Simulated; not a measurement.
**LiMg− (triplet): wB97X-V, wB97M-V over a scan of the distance Li1–Mg2, aug-cc-pVTZ**

How well do these functionals follow the top wave-function level for LiMg− (triplet) over a scan of the distance Li1–Mg2?

Computed with an electronic-structure code, Gaussian basis. Level: aug-cc-pVTZ, all electrons in the functionals.

Plan: wB97X-V, wB97M-V, at 2.359 Å; 2.711 Å; 2.940 Å; 3.158 Å; 3.569 Å; 4.072 Å; 4.667 Å; 5.504 Å; 6.598 Å; 7.916 Å; 9.852 Å.

38 further runs of the same task are left out: 21 for a known fault of the program, 10 that didn't finish, 7 set aside as unsound or not needed.

## Step 1: The system

The geometry derives from a PBE0/def2-TZVPD stationary point (not a proven minimum). One bond is set to the value named and the two fragments are kept rigid.

2 atoms, charge -1, spin multiplicity 3.

Atoms are counted from 1 here; the program's logs count them from 0.

No contacts short enough for the rule that draws bonds.

No dispersion term is added; wB97X-V, wB97M-V hold VV10 nonlocal correlation.

The geometry shown and the zero of energy belong to the point 2.940 Å. The yardstick, FCI, and other wave-function levels (R restricted, U unrestricted, valence and pair active spaces) come from earlier runs.

## Step 2: wB97X-V, 2.359 Å

File in.yaml:

```yaml
crystal:
  periodic: [false, false, false]
  atoms:
    - {symbol: Li, position_ang: [0.000000, 0.000000, 0.000000]}
    - {symbol: Mg, position_ang: [0.000000, 0.000000, 2.359000]}
basis:
  gaussian: {orbitals: aug-cc-pVTZ}
total_charge: -1
magnetization: {spin_polarized: true, initial_magnetization: 2}
hamiltonian: {xc: {name: wB97X-V}}
```

Command:

```bash
> dft run in.yaml --threads 1 --pin off --events-out ev --progress --plain --max-ram 2393MiB
```

Standard output:

```text
Functional definition: wB97X-V
  name "wB97X-V"
  cite "Mardirossian & Head-Gordon, Phys. Chem. Chem. Phys. 16, 9904 (2014) doi:10.1039/C3CP54374A"
  cite "Becke, J. Chem. Phys. 107, 8554 (1997) doi:10.1063/1.475007"
  cite "Vydrov & Van Voorhis, J. Chem. Phys. 133, 244103 (2010) doi:10.1063/1.3521275"
  parameter omega = 0.3/bohr
  parameter cx = 0.167
  parameter cx1 = 0.603
  parameter cx2 = 1.194
  parameter css0 = 0.556
  parameter css1 = -0.257
  parameter cos0 = 1.219
  parameter cos1 = -1.850
  parameter b = 6.0
  parameter c = 0.01
  exchange = spin_sum(e_x_unif_sr(omega)*poly(b97_u_x, 1 - cx, cx1, cx2)) + cx*exact_x_sr(omega) + exact_x_lr(omega)
  correlation = spin_sum(e_c_pw_same_spin*poly(b97_u_same, css0, css1))
      + integral(e_c_pw_opposite_spin*poly(b97_u_opposite, cos0, cos1)) + vv10(b, c)
502 factors; their error is unknown
217 factors; integrals over basis functions are off by at most 1.1e-4 eV
mean field evaluation 1: about -5644.7131 eV, gradient 6.4e0 eV
mean field evaluation 2: about -5646.1144 eV, gradient 2.6e0 eV
mean field evaluation 4: about -5646.3246 eV, gradient 6.1e-1 eV
mean field evaluation 8: about -5646.4353 eV, gradient 3.6e-1 eV
mean field evaluation 16: about -5646.4652 eV, gradient 1.4e-2 eV
mean field evaluation 32: about -5646.4778 eV, gradient 1.6e-1 eV
mean field evaluation 64: about -5646.5705 eV, gradient 1.7e-5 eV
mean field evaluation 96: about -5646.4652 eV, gradient 1.6e-5 eV
mean field -5646.57052741 eV, -207.5076394995 hartree, gradient 1.5e-6 eV, S^2 2.022482; 7 other end points of the search recorded, 0 dependent functions left out
reference -5646.57053084 eV, -207.5076396253 hartree; 9, 7 occupied and 87, 89 virtual orbitals, 502 factors
Total energy: -5646.57053084 eV, -207.5076396253 hartree
```

It took 72 s on 1 thread of Arm Neoverse V2, shared host; peak memory 0.31 GiB.

From the report: ⟨S²⟩ of the determinant 2.022 (pure triplet: 2.00).

## Step 3: wB97X-V, 2.711 Å

in.yaml: that of step 2 with these lines changed.

```diff
@@ -4,3 +4,3 @@
     - {symbol: Li, position_ang: [0.000000, 0.000000, 0.000000]}
-    - {symbol: Mg, position_ang: [0.000000, 0.000000, 2.359000]}
+    - {symbol: Mg, position_ang: [0.000000, 0.000000, 2.711000]}
 basis:
```

Launched as before.

Standard output (excerpt; [...] marks lines left out):

```text
Functional definition: wB97X-V
  name "wB97X-V"
  cite "Mardirossian & Head-Gordon, Phys. Chem. Chem. Phys. 16, 9904 (2014) doi:10.1039/C3CP54374A"
  cite "Becke, J. Chem. Phys. 107, 8554 (1997) doi:10.1063/1.475007"
  cite "Vydrov & Van Voorhis, J. Chem. Phys. 133, 244103 (2010) doi:10.1063/1.3521275"
[...]
      + integral(e_c_pw_opposite_spin*poly(b97_u_opposite, cos0, cos1)) + vv10(b, c)
502 factors; their error is unknown
217 factors; integrals over basis functions are off by at most 1.2e-4 eV
[...]
mean field -5646.89760291 eV, -207.5196593024 hartree, gradient 3.8e-6 eV, S^2 2.011607; 9 other end points of the search recorded, 0 dependent functions left out
reference -5646.89760610 eV, -207.5196594194 hartree; 9, 7 occupied and 87, 89 virtual orbitals, 502 factors
Total energy: -5646.89760610 eV, -207.5196594194 hartree
```

Run time: 63 s. Hardware: 1 thread of Arm Neoverse V2, shared host; peak memory 0.3 GiB.

From the report: ⟨S²⟩ of the determinant 2.012 (pure triplet: 2.00).

## Step 4: wB97X-V, 2.940 Å

in.yaml: that of step 3 with these lines changed.

```diff
@@ -4,3 +4,3 @@
     - {symbol: Li, position_ang: [0.000000, 0.000000, 0.000000]}
-    - {symbol: Mg, position_ang: [0.000000, 0.000000, 2.711000]}
+    - {symbol: Mg, position_ang: [0.000000, 0.000000, 2.940100]}
 basis:
```

Same command.

Standard output (excerpt; [...] marks lines left out):

```text
Functional definition: wB97X-V
  name "wB97X-V"
  cite "Mardirossian & Head-Gordon, Phys. Chem. Chem. Phys. 16, 9904 (2014) doi:10.1039/C3CP54374A"
  cite "Becke, J. Chem. Phys. 107, 8554 (1997) doi:10.1063/1.475007"
  cite "Vydrov & Van Voorhis, J. Chem. Phys. 133, 244103 (2010) doi:10.1063/1.3521275"
[...]
      + integral(e_c_pw_opposite_spin*poly(b97_u_opposite, cos0, cos1)) + vv10(b, c)
502 factors; their error is unknown
217 factors; integrals over basis functions are off by at most 1.2e-4 eV
[...]
mean field -5646.98941706 eV, -207.5230334102 hartree, gradient 6.1e-6 eV, S^2 2.009544; 3 other end points of the search recorded, 0 dependent functions left out
reference -5646.98942031 eV, -207.5230335293 hartree; 9, 7 occupied and 87, 89 virtual orbitals, 502 factors
Total energy: -5646.98942031 eV, -207.5230335293 hartree
```

It took 31 s on 1 thread of Arm Neoverse V2, shared host; peak memory 0.28 GiB.

From the report: ⟨S²⟩ of the determinant 2.010 (pure triplet: 2.00).

## Step 5: wB97X-V, 3.158 Å

in.yaml: that of step 4 with these lines changed.

```diff
@@ -4,3 +4,3 @@
     - {symbol: Li, position_ang: [0.000000, 0.000000, 0.000000]}
-    - {symbol: Mg, position_ang: [0.000000, 0.000000, 2.940100]}
+    - {symbol: Mg, position_ang: [0.000000, 0.000000, 3.158000]}
 basis:
```

Launched as before.

Standard output (excerpt; [...] marks lines left out):

```text
Functional definition: wB97X-V
  name "wB97X-V"
  cite "Mardirossian & Head-Gordon, Phys. Chem. Chem. Phys. 16, 9904 (2014) doi:10.1039/C3CP54374A"
  cite "Becke, J. Chem. Phys. 107, 8554 (1997) doi:10.1063/1.475007"
  cite "Vydrov & Van Voorhis, J. Chem. Phys. 133, 244103 (2010) doi:10.1063/1.3521275"
[...]
      + integral(e_c_pw_opposite_spin*poly(b97_u_opposite, cos0, cos1)) + vv10(b, c)
502 factors; their error is unknown
217 factors; integrals over basis functions are off by at most 1.2e-4 eV
[...]
mean field -5647.00793386 eV, -207.5237138898 hartree, gradient 6.3e-6 eV, S^2 2.010579; 3 other end points of the search recorded, 0 dependent functions left out
reference -5647.00793745 eV, -207.5237140218 hartree; 9, 7 occupied and 87, 89 virtual orbitals, 502 factors
Total energy: -5647.00793745 eV, -207.5237140218 hartree
```

It took 30 s on 1 thread of Arm Neoverse V2, shared host; peak memory 0.28 GiB.

From the report: ⟨S²⟩ of the determinant 2.011 (pure triplet: 2.00).

From 2.940 Å: -1.8 kJ/mol.

## Step 6: wB97X-V, 3.569 Å

in.yaml: that of step 5 with these lines changed.

```diff
@@ -4,3 +4,3 @@
     - {symbol: Li, position_ang: [0.000000, 0.000000, 0.000000]}
-    - {symbol: Mg, position_ang: [0.000000, 0.000000, 3.158000]}
+    - {symbol: Mg, position_ang: [0.000000, 0.000000, 3.569000]}
 basis:
```

Same command.

Standard output (excerpt; [...] marks lines left out):

```text
Functional definition: wB97X-V
  name "wB97X-V"
  cite "Mardirossian & Head-Gordon, Phys. Chem. Chem. Phys. 16, 9904 (2014) doi:10.1039/C3CP54374A"
  cite "Becke, J. Chem. Phys. 107, 8554 (1997) doi:10.1063/1.475007"
  cite "Vydrov & Van Voorhis, J. Chem. Phys. 133, 244103 (2010) doi:10.1063/1.3521275"
[...]
      + integral(e_c_pw_opposite_spin*poly(b97_u_opposite, cos0, cos1)) + vv10(b, c)
502 factors; their error is unknown
217 factors; integrals over basis functions are off by at most 1.5e-4 eV
[...]
mean field -5646.95564474 eV, -207.5217923000 hartree, gradient 9.1e-6 eV, S^2 2.011820; 3 other end points of the search recorded, 0 dependent functions left out
reference -5646.95564844 eV, -207.5217924362 hartree; 9, 7 occupied and 87, 89 virtual orbitals, 502 factors
Total energy: -5646.95564844 eV, -207.5217924362 hartree
```

Run time: 31 s. Hardware: 1 thread of Arm Neoverse V2, shared host; peak memory 0.28 GiB.

From the report: ⟨S²⟩ of the determinant 2.012 (pure triplet: 2.00).

From 2.940 Å: +3.3 kJ/mol.

## Step 7: wB97X-V, 4.072 Å

in.yaml: that of step 6 with these lines changed.

```diff
@@ -4,3 +4,3 @@
     - {symbol: Li, position_ang: [0.000000, 0.000000, 0.000000]}
-    - {symbol: Mg, position_ang: [0.000000, 0.000000, 3.569000]}
+    - {symbol: Mg, position_ang: [0.000000, 0.000000, 4.072000]}
 basis:
```

Same command.

Standard output (excerpt; [...] marks lines left out):

```text
Functional definition: wB97X-V
  name "wB97X-V"
  cite "Mardirossian & Head-Gordon, Phys. Chem. Chem. Phys. 16, 9904 (2014) doi:10.1039/C3CP54374A"
  cite "Becke, J. Chem. Phys. 107, 8554 (1997) doi:10.1063/1.475007"
  cite "Vydrov & Van Voorhis, J. Chem. Phys. 133, 244103 (2010) doi:10.1063/1.3521275"
[...]
      + integral(e_c_pw_opposite_spin*poly(b97_u_opposite, cos0, cos1)) + vv10(b, c)
502 factors; their error is unknown
217 factors; integrals over basis functions are off by at most 2.4e-4 eV
[...]
mean field -5646.84812944 eV, -207.5178411858 hartree, gradient 6.5e-6 eV, S^2 2.011904; 3 other end points of the search recorded, 0 dependent functions left out
reference -5646.84813357 eV, -207.5178413374 hartree; 9, 7 occupied and 87, 89 virtual orbitals, 502 factors
Total energy: -5646.84813357 eV, -207.5178413374 hartree
```

It took 32 s on 1 thread of Arm Neoverse V2, shared host; peak memory 0.28 GiB.

From the report: ⟨S²⟩ of the determinant 2.012 (pure triplet: 2.00).

From 2.940 Å: +13.6 kJ/mol.

## Step 8: wB97X-V, 4.667 Å

in.yaml: that of step 7 with these lines changed.

```diff
@@ -4,3 +4,3 @@
     - {symbol: Li, position_ang: [0.000000, 0.000000, 0.000000]}
-    - {symbol: Mg, position_ang: [0.000000, 0.000000, 4.072000]}
+    - {symbol: Mg, position_ang: [0.000000, 0.000000, 4.667000]}
 basis:
```

Same command.

Standard output (excerpt; [...] marks lines left out):

```text
Functional definition: wB97X-V
  name "wB97X-V"
  cite "Mardirossian & Head-Gordon, Phys. Chem. Chem. Phys. 16, 9904 (2014) doi:10.1039/C3CP54374A"
  cite "Becke, J. Chem. Phys. 107, 8554 (1997) doi:10.1063/1.475007"
  cite "Vydrov & Van Voorhis, J. Chem. Phys. 133, 244103 (2010) doi:10.1063/1.3521275"
[...]
      + integral(e_c_pw_opposite_spin*poly(b97_u_opposite, cos0, cos1)) + vv10(b, c)
502 factors; their error is unknown
217 factors; integrals over basis functions are off by at most 3.4e-4 eV
[...]
mean field -5646.73543128 eV, -207.5136996049 hartree, gradient 5.6e-6 eV, S^2 2.010704; 3 other end points of the search recorded, 0 dependent functions left out
reference -5646.73543508 eV, -207.5136997444 hartree; 9, 7 occupied and 87, 89 virtual orbitals, 502 factors
Total energy: -5646.73543508 eV, -207.5136997444 hartree
```

It took 30 s on 1 thread of Arm Neoverse V2, shared host; peak memory 0.28 GiB.

From the report: ⟨S²⟩ of the determinant 2.011 (pure triplet: 2.00).

From 2.940 Å: +24.5 kJ/mol.

## Step 9: wB97X-V, 5.504 Å

in.yaml: that of step 8 with these lines changed.

```diff
@@ -4,3 +4,3 @@
     - {symbol: Li, position_ang: [0.000000, 0.000000, 0.000000]}
-    - {symbol: Mg, position_ang: [0.000000, 0.000000, 4.667000]}
+    - {symbol: Mg, position_ang: [0.000000, 0.000000, 5.504000]}
 basis:
```

Same command.

Standard output (excerpt; [...] marks lines left out):

```text
Functional definition: wB97X-V
  name "wB97X-V"
  cite "Mardirossian & Head-Gordon, Phys. Chem. Chem. Phys. 16, 9904 (2014) doi:10.1039/C3CP54374A"
  cite "Becke, J. Chem. Phys. 107, 8554 (1997) doi:10.1063/1.475007"
  cite "Vydrov & Van Voorhis, J. Chem. Phys. 133, 244103 (2010) doi:10.1063/1.3521275"
[...]
      + integral(e_c_pw_opposite_spin*poly(b97_u_opposite, cos0, cos1)) + vv10(b, c)
502 factors; their error is unknown
217 factors; integrals over basis functions are off by at most 4.7e-4 eV
[...]
mean field -5646.63046801 eV, -207.5098422758 hartree, gradient 8.6e-6 eV, S^2 2.007946; 3 other end points of the search recorded, 0 dependent functions left out
reference -5646.63047201 eV, -207.5098424226 hartree; 9, 7 occupied and 87, 89 virtual orbitals, 502 factors
Total energy: -5646.63047201 eV, -207.5098424226 hartree
```

Run time: 34 s. Hardware: 1 thread of Arm Neoverse V2, shared host; peak memory 0.28 GiB.

From the report: ⟨S²⟩ of the determinant 2.008 (pure triplet: 2.00).

From 2.940 Å: +34.6 kJ/mol.

## Step 10: wB97X-V, 6.598 Å

in.yaml: that of step 9 with these lines changed.

```diff
@@ -4,3 +4,3 @@
     - {symbol: Li, position_ang: [0.000000, 0.000000, 0.000000]}
-    - {symbol: Mg, position_ang: [0.000000, 0.000000, 5.504000]}
+    - {symbol: Mg, position_ang: [0.000000, 0.000000, 6.598000]}
 basis:
```

The command is unchanged.

Standard output (excerpt; [...] marks lines left out):

```text
Functional definition: wB97X-V
  name "wB97X-V"
  cite "Mardirossian & Head-Gordon, Phys. Chem. Chem. Phys. 16, 9904 (2014) doi:10.1039/C3CP54374A"
  cite "Becke, J. Chem. Phys. 107, 8554 (1997) doi:10.1063/1.475007"
  cite "Vydrov & Van Voorhis, J. Chem. Phys. 133, 244103 (2010) doi:10.1063/1.3521275"
[...]
      + integral(e_c_pw_opposite_spin*poly(b97_u_opposite, cos0, cos1)) + vv10(b, c)
502 factors; their error is unknown
217 factors; integrals over basis functions are off by at most 6.1e-4 eV
[...]
mean field -5646.55580036 eV, -207.5070982901 hartree, gradient 8.4e-6 eV, S^2 2.003884; 3 other end points of the search recorded, 0 dependent functions left out
reference -5646.55580531 eV, -207.5070984723 hartree; 9, 7 occupied and 87, 89 virtual orbitals, 502 factors
Total energy: -5646.55580531 eV, -207.5070984723 hartree
```

Run time: 41 s. Hardware: 1 thread of Arm Neoverse V2, shared host; peak memory 0.28 GiB.

From the report: ⟨S²⟩ of the determinant 2.004 (pure triplet: 2.00).

From 2.940 Å: +41.8 kJ/mol.

## Step 11: wB97X-V, 7.916 Å

in.yaml: that of step 10 with these lines changed.

```diff
@@ -4,3 +4,3 @@
     - {symbol: Li, position_ang: [0.000000, 0.000000, 0.000000]}
-    - {symbol: Mg, position_ang: [0.000000, 0.000000, 6.598000]}
+    - {symbol: Mg, position_ang: [0.000000, 0.000000, 7.916000]}
 basis:
```

Same command.

Standard output (excerpt; [...] marks lines left out):

```text
Functional definition: wB97X-V
  name "wB97X-V"
  cite "Mardirossian & Head-Gordon, Phys. Chem. Chem. Phys. 16, 9904 (2014) doi:10.1039/C3CP54374A"
  cite "Becke, J. Chem. Phys. 107, 8554 (1997) doi:10.1063/1.475007"
  cite "Vydrov & Van Voorhis, J. Chem. Phys. 133, 244103 (2010) doi:10.1063/1.3521275"
[...]
      + integral(e_c_pw_opposite_spin*poly(b97_u_opposite, cos0, cos1)) + vv10(b, c)
502 factors; their error is unknown
217 factors; integrals over basis functions are off by at most 6.8e-4 eV
[...]
mean field -5646.51324806 eV, -207.5055345221 hartree, gradient 9.7e-6 eV, S^2 2.001584; 3 other end points of the search recorded, 0 dependent functions left out
reference -5646.51325236 eV, -207.5055346800 hartree; 9, 7 occupied and 87, 89 virtual orbitals, 502 factors
Total energy: -5646.51325236 eV, -207.5055346800 hartree
```

Wall time 35 s (1 thread of Arm Neoverse V2, shared host); peak memory 0.28 GiB.

From the report: ⟨S²⟩ of the determinant 2.002 (pure triplet: 2.00).

From 2.940 Å: +45.9 kJ/mol.

## Step 12: wB97X-V, 9.852 Å

in.yaml: that of step 11 with these lines changed.

```diff
@@ -4,3 +4,3 @@
     - {symbol: Li, position_ang: [0.000000, 0.000000, 0.000000]}
-    - {symbol: Mg, position_ang: [0.000000, 0.000000, 7.916000]}
+    - {symbol: Mg, position_ang: [0.000000, 0.000000, 9.852000]}
 basis:
```

Same command.

Standard output (excerpt; [...] marks lines left out):

```text
Functional definition: wB97X-V
  name "wB97X-V"
  cite "Mardirossian & Head-Gordon, Phys. Chem. Chem. Phys. 16, 9904 (2014) doi:10.1039/C3CP54374A"
  cite "Becke, J. Chem. Phys. 107, 8554 (1997) doi:10.1063/1.475007"
  cite "Vydrov & Van Voorhis, J. Chem. Phys. 133, 244103 (2010) doi:10.1063/1.3521275"
[...]
      + integral(e_c_pw_opposite_spin*poly(b97_u_opposite, cos0, cos1)) + vv10(b, c)
502 factors; their error is unknown
217 factors; integrals over basis functions are off by at most 5.9e-4 eV
[...]
mean field -5646.48838267 eV, -207.5046207360 hartree, gradient 9.7e-6 eV, S^2 2.000555; 7 other end points of the search recorded, 0 dependent functions left out
reference -5646.48838716 eV, -207.5046209008 hartree; 9, 7 occupied and 87, 89 virtual orbitals, 502 factors
Total energy: -5646.48838716 eV, -207.5046209008 hartree
```

Run time: 85 s. Hardware: 1 thread of Arm Neoverse V2, shared host; peak memory 0.27 GiB.

From the report: ⟨S²⟩ of the determinant 2.001 (pure triplet: 2.00).

From 2.940 Å: +48.3 kJ/mol.

## Step 13: wB97M-V, 2.359 Å

File in.yaml:

```yaml
crystal:
  periodic: [false, false, false]
  atoms:
    - {symbol: Li, position_ang: [0.000000, 0.000000, 0.000000]}
    - {symbol: Mg, position_ang: [0.000000, 0.000000, 2.359000]}
basis:
  gaussian: {orbitals: aug-cc-pVTZ}
total_charge: -1
magnetization: {spin_polarized: true, initial_magnetization: 2}
hamiltonian: {xc: {name: wB97M-V}}
output: {orbitals: {seedname: orbitals}}
```

Launched as before.

Standard output (excerpt; [...] marks lines left out):

```text
Functional definition: wB97M-V
  name "wB97M-V"
  cite "Mardirossian & Head-Gordon, J. Chem. Phys. 144, 214110 (2016) doi:10.1063/1.4952647"
  cite "Becke, J. Chem. Phys. 107, 8554 (1997) doi:10.1063/1.475007"
  cite "Vydrov & Van Voorhis, J. Chem. Phys. 133, 244103 (2010) doi:10.1063/1.3521275"
  # Of w^i u^j: cxij and so on, Table III.
[...]
  gx(w, u) = 1 - cx + cx01*u + cx10*w
  gss(w, u) = css00 + css04*u^4 + css10*w + css20*w^2 + css43*w^4*u^3
  gos(w, u) = cos00 + cos10*w + (cos20 + cos21*u)*w^2 + (cos60 + cos61*u)*w^6
[...]
      + integral(e_c_pw_mod_opposite_spin*gos(b97_w_opposite, b97_u_opposite)) + vv10(b, c)
502 factors; their error is unknown
217 factors; integrals over basis functions are off by at most 1.1e-4 eV
[...]
mean field -5647.25130378 eV, -207.5326575696 hartree, gradient 1.4e-6 eV, S^2 2.007130; 10 other end points of the search recorded, 0 dependent functions left out
reference -5647.25120646 eV, -207.5326539931 hartree; 9, 7 occupied and 87, 89 virtual orbitals, 502 factors
Total energy: -5647.25120646 eV, -207.5326539931 hartree
```

It took 71 s on 1 thread of Arm Neoverse V2, shared host; peak memory 0.35 GiB.

From the report: ⟨S²⟩ of the determinant 2.007 (pure triplet: 2.00).

## Step 14: wB97M-V, 2.711 Å

in.yaml: that of step 13 with these lines changed.

```diff
@@ -4,3 +4,3 @@
     - {symbol: Li, position_ang: [0.000000, 0.000000, 0.000000]}
-    - {symbol: Mg, position_ang: [0.000000, 0.000000, 2.359000]}
+    - {symbol: Mg, position_ang: [0.000000, 0.000000, 2.711000]}
 basis:
```

Launched as before.

Standard output (excerpt; [...] marks lines left out):

```text
Functional definition: wB97M-V
  name "wB97M-V"
  cite "Mardirossian & Head-Gordon, J. Chem. Phys. 144, 214110 (2016) doi:10.1063/1.4952647"
  cite "Becke, J. Chem. Phys. 107, 8554 (1997) doi:10.1063/1.475007"
  cite "Vydrov & Van Voorhis, J. Chem. Phys. 133, 244103 (2010) doi:10.1063/1.3521275"
  # Of w^i u^j: cxij and so on, Table III.
[...]
  gx(w, u) = 1 - cx + cx01*u + cx10*w
  gss(w, u) = css00 + css04*u^4 + css10*w + css20*w^2 + css43*w^4*u^3
  gos(w, u) = cos00 + cos10*w + (cos20 + cos21*u)*w^2 + (cos60 + cos61*u)*w^6
[...]
      + integral(e_c_pw_mod_opposite_spin*gos(b97_w_opposite, b97_u_opposite)) + vv10(b, c)
502 factors; their error is unknown
217 factors; integrals over basis functions are off by at most 1.2e-4 eV
[...]
mean field -5647.52307042 eV, -207.5426448092 hartree, gradient 2.1e-6 eV, S^2 2.006664; 10 other end points of the search recorded, 0 dependent functions left out
reference -5647.52298192 eV, -207.5426415571 hartree; 9, 7 occupied and 87, 89 virtual orbitals, 502 factors
Total energy: -5647.52298192 eV, -207.5426415571 hartree
```

Wall time 85 s (1 thread of Arm Neoverse V2, shared host); peak memory 0.34 GiB.

From the report: ⟨S²⟩ of the determinant 2.007 (pure triplet: 2.00).

## Step 15: wB97M-V, 2.940 Å

File in.yaml:

```yaml
crystal:
  periodic: [false, false, false]
  atoms:
    - {symbol: Li, position_ang: [0.000000, 0.000000, 0.000000]}
    - {symbol: Mg, position_ang: [0.000000, 0.000000, 2.940100]}
basis:
  gaussian: {orbitals: aug-cc-pVTZ}
total_charge: -1
magnetization: {spin_polarized: true, initial_magnetization: 2}
hamiltonian: {xc: {name: wB97M-V}}
output: {forces: true, orbitals: {seedname: orbitals}}
```

Launched as before.

Standard output (excerpt; [...] marks lines left out):

```text
Functional definition: wB97M-V
  name "wB97M-V"
  cite "Mardirossian & Head-Gordon, J. Chem. Phys. 144, 214110 (2016) doi:10.1063/1.4952647"
  cite "Becke, J. Chem. Phys. 107, 8554 (1997) doi:10.1063/1.475007"
  cite "Vydrov & Van Voorhis, J. Chem. Phys. 133, 244103 (2010) doi:10.1063/1.3521275"
  # Of w^i u^j: cxij and so on, Table III.
[...]
  gx(w, u) = 1 - cx + cx01*u + cx10*w
  gss(w, u) = css00 + css04*u^4 + css10*w + css20*w^2 + css43*w^4*u^3
  gos(w, u) = cos00 + cos10*w + (cos20 + cos21*u)*w^2 + (cos60 + cos61*u)*w^6
[...]
      + integral(e_c_pw_mod_opposite_spin*gos(b97_w_opposite, b97_u_opposite)) + vv10(b, c)
502 factors; their error is unknown
217 factors; integrals over basis functions are off by at most 1.2e-4 eV
[...]
mean field -5647.56506978 eV, -207.5441882574 hartree, gradient 2.2e-6 eV, S^2 2.005407; 7 other end points of the search recorded, 0 dependent functions left out
[...]
reference -5647.56498670 eV, -207.5441852042 hartree; 9, 7 occupied and 87, 89 virtual orbitals, 502 factors
Total energy: -5647.56498670 eV, -207.5441852042 hartree
Atom 0 at     0.000000     0.000000     0.000000 Å, force    -0.000000     0.000000    -0.051457 eV/Å
Atom 1 at     0.000000     0.000000     2.940100 Å, force    -0.000000    -0.000000     0.051457 eV/Å
Dipole moment:     0.000000    -0.000000     0.910371 e Å
```

It took 93 s on 1 thread of Arm Neoverse V2, shared host; peak memory 0.35 GiB.

From the report: ⟨S²⟩ of the determinant 2.005 (pure triplet: 2.00).

(Continued in part 2 of 2.)
